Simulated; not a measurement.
In the unnamed program at the r²SCAN level (PAW), Rh in the fcc (Cu type) structure (Fm-3m) relaxes to a = 3.800 Å. Rh has 12 nearest neighbours from 2.69 Å (cuboctahedral).

Electronic character: metallic (no gap). Gap from r²SCAN with spin–orbit coupling: none (metallic).

The bulk modulus is 282 GPa. The relaxed-ion elastic constants in GPa are C11 = 445, C12 = 200, C44 = 196. The elastic constants imply a Debye temperature near 499 K.

Measured, for comparison: a (Å) 3.794 [static lattice; 0 K; as given in Daniel Mejia-Rodriguez, S. B. Trickey, Physical review. B. (2018), arXiv:1807.09216] against 3.800; B₀ (GPa) 271 [static lattice; 0 K; as given in H. Levämäki, M. P. J. Punkkinen, K. Kokko et al., Physical Review B (2014), arXiv:1402.3671] against 282; C11 (GPa) 413 [temperature not stated; as given in Michael J. Mehl, Dimitrios A. Papaconstantopoulos, Physical review. B, Condensed matter (1996), arXiv:mtrl-th/9602003] against 445. The calculation is for a static lattice.

The r²SCAN relaxation kept the symmetry of its start. The run is not spin-polarised. As this level gives no gap, shear constants depend on the k-mesh and smearing (Fermi–Dirac, 0.1 eV here). On the denser mesh and wider smearing of the elastic run this cell carries a stress of 0.4 GPa. Spin–orbit coupling is left out wherever it is not named.

Potentials: the later of the program's two PAW sets.
